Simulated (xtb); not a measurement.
xtb input (GFN1-xTB):

```bash
xtb mol.xyz --gfn 1 --opt tight --chrg 0 --uhf 0
```
mol.xyz:
```
6

C      0.00789295     0.76166946    -0.01439154
C     -0.00789295    -0.76166946     0.01439154
O      1.03758682     1.37942623    -0.02599294
H     -0.99194739     1.23600258    -0.02342361
O     -1.03758682    -1.37942623     0.02599294
H      0.99194739    -1.23600258     0.02342361
```

Output:

```
-----------------------------------------------------------
     |                   =====================                   |
     |                           x T B                           |
     |                   =====================                   |
     |                         S. Grimme                         |
     |          Mulliken Center for Theoretical Chemistry        |
     |                    University of Bonn                     |
      -----------------------------------------------------------

   xtb is free software: you can redistribute it and/or modify it under
   the terms of the GNU Lesser General Public License as published by
   the Free Software Foundation, either version 3 of the License, or
   (at your option) any later version.

   xtb is distributed in the hope that it will be useful,
   but WITHOUT ANY WARRANTY; without even the implied warranty of
   MERCHANTABILITY or FITNESS FOR A PARTICULAR PURPOSE.  See the
   GNU Lesser General Public License for more details.

   Cite this work as:
   * C. Bannwarth, E. Caldeweyher, S. Ehlert, A. Hansen, P. Pracht,
     J. Seibert, S. Spicher, S. Grimme, WIREs Comput. Mol. Sci., 2020, 11,
     e01493. DOI: 10.1002/wcms.1493

   for GFN2-xTB:
   * C. Bannwarth, S. Ehlert and S. Grimme., J. Chem. Theory Comput., 2019,
     15, 1652-1671. DOI: 10.1021/acs.jctc.8b01176
   for GFN1-xTB:
   * S. Grimme, C. Bannwarth, P. Shushkov, J. Chem. Theory Comput., 2017,
     13, 1989-2009. DOI: 10.1021/acs.jctc.7b00118
   for GFN0-xTB:
   * P. Pracht, E. Caldeweyher, S. Ehlert, S. Grimme, ChemRxiv, 2019, preprint.
     DOI: 10.26434/chemrxiv.8326202.v1
   for GFN-FF:
   * S. Spicher and S. Grimme, Angew. Chem. Int. Ed., 2020, 59, 15665-15673.
     DOI: 10.1002/anie.202004239

   for ALPB and GBSA implicit solvation:
   * S. Ehlert, M. Stahn, S. Spicher, S. Grimme, J. Chem. Theory Comput.,
     2021, 17, 4250-4261. DOI: 10.1021/acs.jctc.1c00471

   for ddCOSMO and CPCM-X implicit solvation:
   * M. Stahn, S. Ehlert, S. Grimme, J. Phys. Chem. A,
     2023, XX, XXXX-XXXX. DOI: 10.1021/acs.jpca.3c04382

   for DFT-D4:
   * E. Caldeweyher, C. Bannwarth and S. Grimme, J. Chem. Phys., 2017,
     147, 034112. DOI: 10.1063/1.4993215
   * E. Caldeweyher, S. Ehlert, A. Hansen, H. Neugebauer, S. Spicher,
     C. Bannwarth and S. Grimme, J. Chem. Phys., 2019, 150, 154122.
     DOI: 10.1063/1.5090222
   * E. Caldeweyher, J.-M. Mewes, S. Ehlert and S. Grimme, Phys. Chem. Chem. Phys.
     2020, 22, 8499-8512. DOI: 10.1039/D0CP00502A

   for sTDA-xTB:
   * S. Grimme and C. Bannwarth, J. Chem. Phys., 2016, 145, 054103.
     DOI: 10.1063/1.4959605

   in the mass-spec context:
   * V. Asgeirsson, C. Bauer and S. Grimme, Chem. Sci., 2017, 8, 4879.
[...]

         :::::::::::::::::::::::::::::::::::::::::::::::::::::
         ::                     SUMMARY                     ::
         :::::::::::::::::::::::::::::::::::::::::::::::::::::
         :: total energy             -14.631153410723 Eh    ::
         :: gradient norm              0.000070285249 Eh/a0 ::
         :: HOMO-LUMO gap              2.204856664793 eV    ::
         ::.................................................::
         :: SCC energy               -14.759045460004 Eh    ::
         :: -> electrostatic           0.083367398204 Eh    ::
         :: repulsion energy           0.129125117567 Eh    ::
         :: dispersion energy         -0.001233068285 Eh    ::
         :: halogen bond corr.         0.000000000000 Eh    ::
         :: add. restraining           0.000000000000 Eh    ::
         :: total charge              -0.000000000000 e     ::
         :::::::::::::::::::::::::::::::::::::::::::::::::::::

           -------------------------------------------------
          |                Property Printout                |
           -------------------------------------------------

    * Orbital Energies and Occupations

         #    Occupation            Energy/Eh            Energy/eV
      -------------------------------------------------------------
         1        2.0000           -0.8435631             -22.9545
         2        2.0000           -0.8366313             -22.7659
         3        2.0000           -0.7201683             -19.5968
         4        2.0000           -0.6889466             -18.7472
         5        2.0000           -0.6527534             -17.7623
         6        2.0000           -0.6420836             -17.4720
         7        2.0000           -0.6406429             -17.4328
         8        2.0000           -0.6134091             -16.6917
         9        2.0000           -0.5947623             -16.1843
        10        2.0000           -0.5361536             -14.5895
        11        2.0000           -0.4659674             -12.6796 (HOMO)
        12                         -0.3849404             -10.4748 (LUMO)
        13                         -0.2716044              -7.3907
        14                         -0.1501808              -4.0866
        15                         -0.1348019              -3.6681
        16                          0.0412737               1.1231
        17                          0.2273220               6.1857
        18                          0.2519453               6.8558
        19                          0.5544081              15.0862
        20                          0.7660746              20.8460
      -------------------------------------------------------------
                  HL-Gap            0.0810270 Eh            2.2049 eV
             Fermi-level           -0.4254539 Eh          -11.5772 eV

  Mulliken/CM5 charges         n(s)   n(p)   n(d)
     1C     0.37566  0.36689   1.067  2.557  0.000
     2C     0.37566  0.36689   1.067  2.557  0.000
     3O    -0.42561 -0.48000   1.727  4.699  0.000
     4H     0.04995  0.11311   0.950  0.000  0.000
     5O    -0.42561 -0.48000   1.727  4.699  0.000
     6H     0.04995  0.11311   0.950  0.000  0.000

Wiberg/Mayer (AO) data.
largest (>0.10) Wiberg bond orders for each atom

 ---------------------------------------------------------------------------
     #   Z sym  total        # sym  WBO       # sym  WBO       # sym  WBO
Note: The following floating-point exceptions are signalling: IEEE_UNDERFLOW_FLAG IEEE_DENORMAL
normal termination of xtb
 ---------------------------------------------------------------------------
     1   6 C    3.825 --     3 O    1.903     4 H    0.938     2 C    0.921
     2   6 C    3.825 --     5 O    1.903     6 H    0.938     1 C    0.921
     3   8 O    2.048 --     1 C    1.903
     4   1 H    1.007 --     1 C    0.938
     5   8 O    2.048 --     2 C    1.903
     6   1 H    1.007 --     2 C    0.938
 ---------------------------------------------------------------------------

Topologies differ in total number of bonds
Writing topology from bond orders to xtbtopo.mol

 dipole moment from electron density (au)
     X       Y       Z
   0.0000   0.0000  -0.0000  total (Debye):    0.000

           -------------------------------------------------
          |                Geometry Summary                 |
           -------------------------------------------------

      molecular mass/u    :       58.0361631
   center of mass at/Å    :       -0.0000000      -0.0000000       0.0000000
  moments of inertia/u·Å² :        0.9006214E+01   0.1053977E+03   0.1144039E+03
rotational constants/cm⁻¹ :        0.1871778E+01   0.1599431E+00   0.1473519E+00

 * 2 selected distances

     #   Z          #   Z                                           value/Å
     1   6 C        3   8 O                                       1.1952617 (min)
     2   6 C        5   8 O                                       1.1952617 (max)

 * 1 distinct bonds (by element types)

   Z      Z             #   av. dist./Å        max./Å        min./Å
   6 C    8 O           2     1.1952617     1.1952617     1.1952617

optimized geometry written to: xtbopt.xyz

           -------------------------------------------------
          | TOTAL ENERGY              -14.631153410723 Eh   |
          | GRADIENT NORM               0.000070285249 Eh/α |
          | HOMO-LUMO GAP               2.204856664793 eV   |
           -------------------------------------------------

------------------------------------------------------------------------
------------------------------------------------------------------------
 total:
 SCF:
 ANC optimizer:
```
